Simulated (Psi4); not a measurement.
# CAM-B3LYP/def2-SVP run of C4H6 (cyclobutene), part 2 of 2

Psi4 1.11. The steps go on from the part before.

## 3. The doublet cation, same level

Contents of c4h6.json:

```json
{
  "schema_name": "qcschema_input",
  "schema_version": 1,
  "molecule": {
    "schema_name": "qcschema_molecule",
    "schema_version": 2,
    "symbols": ["C", "C", "C", "C", "H", "H", "H", "H", "H", "H"],
    "geometry": [-0.62360962, 1.90956825, -0.73019017, -2.06925011, 0.23016864, 0.47167564, 0.0296687, -1.67089584, 0.78442531, 1.71832797, 0.29101782, -0.6196412, -0.97585457, 3.76962567, -1.51348165, -4.03928959, 0.21070446, 1.03368019, -0.22449946, -3.46462388, -0.20919268, 0.59998804, -2.07095086, 2.72989836, 3.2830212, 1.04615238, 0.4988877, 2.45853369, -0.34770961, -2.44020334],
    "molecular_charge": 1,
    "molecular_multiplicity": 2,
    "fix_symmetry": "c1"
  },
  "driver": "gradient",
  "model": {
    "method": "cam-b3lyp",
    "basis": "def2-SVP"
  },
  "keywords": {
    "reference": "uks",
    "puream": true,
    "e_convergence": 1e-09,
    "d_convergence": 1e-08,
    "scf_type": "pk",
    "dft_radial_points": 99,
    "dft_spherical_points": 590,
    "maxiter": 200
  }
}
```

Run with:

```
psi4 --qcschema c4h6.json -n 1 --memory 1600MB
```

stdout:

```text
Psi4 1.11 release

gradient() will perform analytic gradient computation.

   => Loading Basis Set <=

    Name: DEF2-SVP
    Role: ORBITAL
    Keyword: BASIS

         ---------------------------------------------------------
                                   SCF
                              UKS Reference
                        1 Threads,   1525 MiB Core
         ---------------------------------------------------------

  ==> Geometry <==

    Molecular point group: c1
    Full point group: C1

    Geometry (in Bohr), charge = 1, multiplicity = 2:

       Center              X                  Y                   Z               Mass
    ------------   -----------------  -----------------  -----------------  -----------------
         C           -0.434369802105     1.756834375684    -0.711236331301    12.000000000000
         C           -1.880010292105     0.077434765684     0.490629478699    12.000000000000
         C            0.218908517895    -1.823629714316     0.803379148699    12.000000000000
         C            1.907567787895     0.138283945684    -0.600687361301    12.000000000000
         H           -0.786614752105     3.616891795684    -1.494527811301     1.007825032230
         H           -3.850049772105     0.057970585684     1.052634028699     1.007825032230
         H           -0.035259642105    -3.617357754316    -0.190238841301     1.007825032230
         H            0.789227857895    -2.223684734316     2.748852198699     1.007825032230
         H            3.472261017895     0.893418505684     0.517841538699     1.007825032230
         H            2.647773507895    -0.500443484316    -2.421249501301     1.007825032230

  Running in c1 symmetry.

  Rotational constants: A =      0.43638  B =      0.41342  C =      0.23076 [cm^-1]
  Rotational constants: A =  13082.22142  B =  12393.89161  C =   6918.11992 [MHz]
  Nuclear repulsion =  113.694935762293468

  Charge       = 1
  Multiplicity = 2
  Electrons    = 29
  Nalpha       = 15
  Nbeta        = 14

  ==> Algorithm <==

  SCF Algorithm Type is PK.
  DIIS enabled.
  MOM disabled.
  Fractional occupation disabled.
  Guess Type is SAD.
  Energy threshold   = 1.00e-09
  Density threshold  = 1.00e-08
  Integral threshold = 1.00e-12

  ==> Primary Basis <==

  Basis Set: DEF2-SVP
    Blend: DEF2-SVP
    Number of shells: 42
    Number of basis functions: 86
    Number of Cartesian functions: 90
    Spherical Harmonics?: true
    Max angular momentum: 2

  ==> DFT Potential <==

   => LibXC <=

    Version 7.1.2

   => Composite Functional: CAM-B3LYP <=

    CAM-B3LYP Hyb-GGA Exchange-Correlation Functional

    Deriv               =              1
    GGA                 =           TRUE
    Meta                =          FALSE

    Exchange Hybrid     =           TRUE
    MP2 Hybrid          =          FALSE

   => Exchange Functionals <=

    0.3500         Becke 88 [omega = 0.3300]
    0.4600   Short-range recipe for B88 functional - erf [omega = 0.3300]

   => Exact (HF) Exchange <=

    0.4600            HF,LR [omega = 0.3300]
    0.1900               HF

   => Correlation Functionals <=

    0.1900   Vosko, Wilk & Nusair (VWN5)
    0.8100   Lee, Yang & Parr

   => LibXC Density Thresholds  <==

    XC_HYB_GGA_XC_CAM_B3LYP:  1.00E-14

   => Molecular Quadrature <=

    Radial Scheme          =       TREUTLER
    Pruning Scheme         =           NONE
    Nuclear Scheme         =       TREUTLER

    Blocking Scheme        =         OCTREE
    BS radius alpha        =              1
    Pruning alpha          =              1
    Radial Points          =             99
    Spherical Points       =            590
    Total Points           =         547237
    Total Blocks           =           3892
    Max Points             =            256
    Max Functions          =             86
    Weights Tolerance      =       1.00E-15

  ==> Integral Setup <==

  Using in-core PK algorithm.
   Calculation information:
      Number of atoms:                  10
      Number of AO shells:              42
      Number of primitives:             78
      Number of atomic orbitals:        90
      Number of basis functions:        86

      Integral cutoff                 1.00e-12
      Number of threads:                 1

  Performing in-core PK
  Using 20998233 doubles for integral storage.
  We computed 405102 shell quartets total.
  Whereas there are 408156 unique shell quartets.

  Computing range-separated integrals for PK
  We computed 405102 wK shell quartets total.
  Whereas there are 408156 wK unique shell quartets.

  ==> DiskJK: Disk-Based J/K Matrices <==

    J tasked:                  Yes
    K tasked:                  Yes
    wK tasked:                 Yes
    Omega:               3.300E-01
    Memory [MiB]:              417
    Schwarz Cutoff:          1E-12

  Cached 50.0% of DFT collocation blocks in 0.607 [GiB].

  Minimum eigenvalue in the overlap matrix is 5.1028328569E-04.
  Reciprocal condition number of the overlap matrix is 7.8722995361E-05.
    Using symmetric orthogonalization.

  ==> Pre-Iterations <==

  SCF Guess: Superposition of Atomic Densities via on-the-fly atomic UHF (no occupation information).

   -------------------------
    Irrep   Nso     Nmo
   -------------------------
     A         86      86
   -------------------------
    Total      86      86
   -------------------------

  ==> Iterations <==

                        Total Energy        Delta E     RMS |[F,P]|

   @UKS iter SAD:  -155.41901463979889   -1.55419e+02   0.00000e+00
   @UKS iter   1:  -155.31274985003023    1.06265e-01   4.93297e-03 DIIS/ADIIS
   @UKS iter   2:  -155.34972420656322   -3.69744e-02   4.04222e-03 DIIS/ADIIS
   @UKS iter   3:  -155.41188111914749   -6.21569e-02   3.12167e-04 DIIS/ADIIS
   @UKS iter   4:  -155.41237358265695   -4.92464e-04   1.11173e-04 DIIS/ADIIS
   @UKS iter   5:  -155.41246447992177   -9.08973e-05   5.85885e-05 DIIS
   @UKS iter   6:  -155.41248740219658   -2.29223e-05   1.30145e-05 DIIS
   @UKS iter   7:  -155.41249146959643   -4.06740e-06   2.28257e-06 DIIS
   @UKS iter   8:  -155.41249156477323   -9.51768e-08   4.87944e-07 DIIS
   @UKS iter   9:  -155.41249156820197   -3.42874e-09   1.05039e-07 DIIS
   @UKS iter  10:  -155.41249156834454   -1.42563e-10   2.80863e-08 DIIS
   @UKS iter  11:  -155.41249156835491   -1.03739e-11   7.54548e-09 DIIS
  Energy and wave function converged.

  ==> Post-Iterations <==

   Electrons on quadrature grid:
      Nalpha   =   14.9999996383 ; deviation = -3.617e-07
      Nbeta    =   13.9999995801 ; deviation = -4.199e-07
      Ntotal   =   28.9999992184 ; deviation = -7.816e-07

   @Spin Contamination Metric:   2.140414245E-03
   @S^2 Expected:                7.500000000E-01
   @S^2 Observed:                7.521404142E-01
   @S   Expected:                5.000000000E-01
   @S   Observed:                5.000000000E-01

    Orbital Energies [Eh]
    ---------------------

    Alpha Occupied:

       1A    -10.571154     2A    -10.570430     3A    -10.492829
       4A    -10.492788     5A     -1.229116     6A     -0.998942
       7A     -0.970634     8A     -0.836259     9A     -0.835498
      10A     -0.781928    11A     -0.729136    12A     -0.657643
      13A     -0.643042    14A     -0.637048    15A     -0.615206

    Alpha Virtual:

      16A     -0.227493    17A     -0.070649    18A     -0.059656
      19A     -0.043978    20A     -0.039532    21A     -0.013724
      22A     -0.012299    23A      0.022255    24A      0.043621
      25A      0.108731    26A      0.165253    27A      0.226747
      28A      0.244542    29A      0.262541    30A      0.283923
      31A      0.304371    32A      0.322469    33A      0.377374
      34A      0.407468    35A      0.427897    36A      0.453999
      37A      0.485070    38A      0.501539    39A      0.515522
      40A      0.519345    41A      0.528417    42A      0.538867
      43A      0.552566    44A      0.634803    45A      0.637105
      46A      0.646289    47A      0.893507    48A      0.957303
      49A      0.967536    50A      1.042317    51A      1.182508
      52A      1.227065    53A      1.347079    54A      1.362805
      55A      1.365598    56A      1.466467    57A      1.548939
      58A      1.581035    59A      1.586921    60A      1.604445
      61A      1.627065    62A      1.679407    63A      1.721652
      64A      1.732608    65A      1.784262    66A      1.816593
      67A      1.820565    68A      1.858945    69A      1.935006
      70A      1.937780    71A      2.053914    72A      2.122394
      73A      2.127672    74A      2.176422    75A      2.288547
      76A      2.355413    77A      2.382026    78A      2.400206
      79A      2.533408    80A      2.567912    81A      2.629140
      82A      2.726323    83A      2.727240    84A      2.837498
      85A      2.946695    86A      3.227165

    Beta Occupied:

       1A    -10.563924     2A    -10.563307     3A    -10.492979
       4A    -10.492932     5A     -1.208493     6A     -0.982131
       7A     -0.962237     8A     -0.828805     9A     -0.827081
      10A     -0.755147    11A     -0.721186    12A     -0.646363
      13A     -0.638237    14A     -0.634647

    Beta Virtual:

      15A     -0.388428    16A     -0.167258    17A     -0.069068
      18A     -0.054340    19A     -0.039972    20A     -0.036097
      21A     -0.011210    22A     -0.008442    23A      0.024405
      24A      0.045137    25A      0.112260    26A      0.178984
      27A      0.238823    28A      0.246365    29A      0.284222
      30A      0.286540    31A      0.307622    32A      0.340524
      33A      0.406533    34A      0.411408    35A      0.431416
      36A      0.460799    37A      0.491721    38A      0.508946
      39A      0.517375    40A      0.523784    41A      0.531207
      42A      0.541732    43A      0.555128    44A      0.642518
      45A      0.647739    46A      0.650223    47A      0.896512
      48A      0.968502    49A      0.969232    50A      1.066846
      51A      1.187921    52A      1.231394    53A      1.367075
      54A      1.367333    55A      1.371392    56A      1.473396
      57A      1.556576    58A      1.587756    59A      1.590237
      60A      1.611039    61A      1.636124    62A      1.683171
      63A      1.742664    64A      1.746511    65A      1.797915
      66A      1.820704    67A      1.824784    68A      1.865788
      69A      1.945333    70A      1.950757    71A      2.069644
      72A      2.131094    73A      2.134665    74A      2.185841
      75A      2.316050    76A      2.361076    77A      2.386502
      78A      2.408658    79A      2.537694    80A      2.572069
      81A      2.634631    82A      2.730330    83A      2.731923
      84A      2.843023    85A      2.952402    86A      3.234603

    Final Occupation by Irrep:
              A
    DOCC [    14 ]
    SOCC [     1 ]
    NA   [    15 ]
    NB   [    14 ]

  @UKS Final Energy:  -155.41249156835491

   => Energetics <=

    Nuclear Repulsion Energy =            113.6949357622934684
    One-Electron Energy =                -425.2900819849794516
    Two-Electron Energy =                 173.1405274731861255
    DFT Exchange-Correlation Energy =     -16.9578728188550620
    Empirical Dispersion Energy =           0.0000000000000000
    VV10 Nonlocal Energy =                  0.0000000000000000
    Total Energy =                       -155.4124915683549091

  UHF NO Occupations:
  HONO-2 :   13  A 1.9997541
  HONO-1 :   14  A 1.9996971
  HONO-0 :   15  A 1.0000000
  LUNO+0 :   16  A 0.0003029
  LUNO+1 :   17  A 0.0002459
  LUNO+2 :   18  A 0.0002185
  LUNO+3 :   19  A 0.0001249

Computation Completed

Properties will be evaluated at   0.000000,   0.000000,   0.000000 [a0]

Properties computed using the SCF density matrix

 Multipole Moments:

 ------------------------------------------------------------------------------------
     Multipole            Electronic (a.u.)      Nuclear  (a.u.)        Total (a.u.)
 ------------------------------------------------------------------------------------

 L = 1.  Multiply by 2.5417464519 to convert [e a0] to [Debye]
 Dipole X            :         -1.4450740            1.1099155           -0.3351585
 Dipole Y            :          1.1453339           -0.8796648            0.2656691
 Dipole Z            :         -0.1377842            0.1058212           -0.0319630
 Magnitude           :                                                    0.4288740

 ------------------------------------------------------------------------------------

	total time  =         84 seconds =       1.40 minutes

         ------------------------------------------------------------
                                   SCF GRAD
         ------------------------------------------------------------

  ==> Geometry <==

    Molecular point group: c1
    Full point group: C1

    Geometry (in Bohr), charge = 1, multiplicity = 2:

       Center              X                  Y                   Z               Mass
    ------------   -----------------  -----------------  -----------------  -----------------
         C           -0.434369802105     1.756834375684    -0.711236331301    12.000000000000
         C           -1.880010292105     0.077434765684     0.490629478699    12.000000000000
         C            0.218908517895    -1.823629714316     0.803379148699    12.000000000000
         C            1.907567787895     0.138283945684    -0.600687361301    12.000000000000
         H           -0.786614752105     3.616891795684    -1.494527811301     1.007825032230
         H           -3.850049772105     0.057970585684     1.052634028699     1.007825032230
         H           -0.035259642105    -3.617357754316    -0.190238841301     1.007825032230
         H            0.789227857895    -2.223684734316     2.748852198699     1.007825032230
         H            3.472261017895     0.893418505684     0.517841538699     1.007825032230
         H            2.647773507895    -0.500443484316    -2.421249501301     1.007825032230

  Nuclear repulsion =  113.694935762293468

  ==> Basis Set <==

  Basis Set: DEF2-SVP
    Blend: DEF2-SVP
    Number of shells: 42
    Number of basis functions: 86
    Number of Cartesian functions: 90
    Spherical Harmonics?: true
    Max angular momentum: 2

  ==> DirectJKGrad: Integral-Direct SCF Gradients <==

    Gradient:                    1
    J tasked:                  Yes
    K tasked:                  Yes
    wK tasked:                 Yes
    Omega:               3.300E-01
    Integrals threads:           1
    Schwarz Cutoff:          1E-12

  ==> DFT Potential <==

   => LibXC <=

    Version 7.1.2

   => Composite Functional: CAM-B3LYP <=

    CAM-B3LYP Hyb-GGA Exchange-Correlation Functional

    Deriv               =              1
    GGA                 =           TRUE
    Meta                =          FALSE

    Exchange Hybrid     =           TRUE
    MP2 Hybrid          =          FALSE

   => Exchange Functionals <=

    0.3500         Becke 88 [omega = 0.3300]
    0.4600   Short-range recipe for B88 functional - erf [omega = 0.3300]

   => Exact (HF) Exchange <=

    0.4600            HF,LR [omega = 0.3300]
    0.1900               HF

   => Correlation Functionals <=

    0.1900   Vosko, Wilk & Nusair (VWN5)
    0.8100   Lee, Yang & Parr

   => LibXC Density Thresholds  <==

    XC_HYB_GGA_XC_CAM_B3LYP:  1.00E-14

   => Molecular Quadrature <=

    Radial Scheme          =       TREUTLER
    Pruning Scheme         =           NONE
    Nuclear Scheme         =       TREUTLER

    Blocking Scheme        =         OCTREE
    BS radius alpha        =              1
    Pruning alpha          =              1
    Radial Points          =             99
    Spherical Points       =            590
    Total Points           =         547237
    Total Blocks           =           3892
    Max Points             =            256
    Max Functions          =             86
    Weights Tolerance      =       1.00E-15

  -Total Gradient:
     Atom            X                  Y                   Z
    ------   -----------------  -----------------  -----------------
       1       -0.071952922314    -0.048786336140     0.043329057561
       2        0.036301104484     0.077036678266    -0.046725674023
       3        0.005545562305    -0.017587136587     0.006722893236
       4        0.018995613328    -0.001876697526    -0.004386219318
       5        0.003340973124    -0.008063434013     0.002884906432
       6        0.008896839397    -0.001627507515    -0.001721787947
       7        0.005599825456     0.007759815181     0.000641266568
       8        0.003087622068     0.003457354180    -0.008332713041
       9       -0.006182318136    -0.007280356989    -0.000683640405
      10       -0.003632160070    -0.003032490871     0.008271924927

	total time  =         26 seconds =       0.43 minutes

    Psi4 run time: 0:01:50.39
```

Run time: 1.9 min. Hardware: 1 thread of Intel Xeon at 2.50GHz (Skylake/Cascade Lake), shared host; peak memory 1 GiB.

## 4. Summary of results

What follows sums up all 2 parts.

Level: CAM-B3LYP/def2-SVP.

| quantity | value |
| --- | --- |
| singlet C4H6: total energy | -155.76144 Eh |
| singlet C4H6: dipole moment | 0.14 D |
| singlet C4H6: HOMO energy | -8.43 eV |
| singlet C4H6: LUMO energy | 1.93 eV |
| singlet C4H6: HOMO–LUMO gap | 10.35 eV |
| singlet C4H6: largest force on an atom | 0.318 eV/Å |
| doublet cation: total energy | -155.41249 Eh |
| doublet cation: HOMO energy (highest over α and β) | -16.74 eV |
| doublet cation: LUMO energy (lowest over α and β) | -10.57 eV |
| doublet cation: ⟨S²⟩ | 0.752 |
| doublet cation: largest force on an atom | 4.995 eV/Å |
| vertical ionisation energy (to the doublet cation) | 9.495 eV |

What this shows: Removing an electron at fixed nuclei costs 9.50 eV (916 kJ/mol). The largest force (singlet C4H6) is 0.32 eV/Å: the shape isn't a stationary point for this species at this level. −ε(HOMO) before ionisation, 8.43 eV, is 1.07 eV below this ionisation energy. At CAM-B3LYP/def2-SVP: The measured dipole moment is 0.13 D (NIST CCCBDB); the computed value is 0.01 D (9 %) too high.
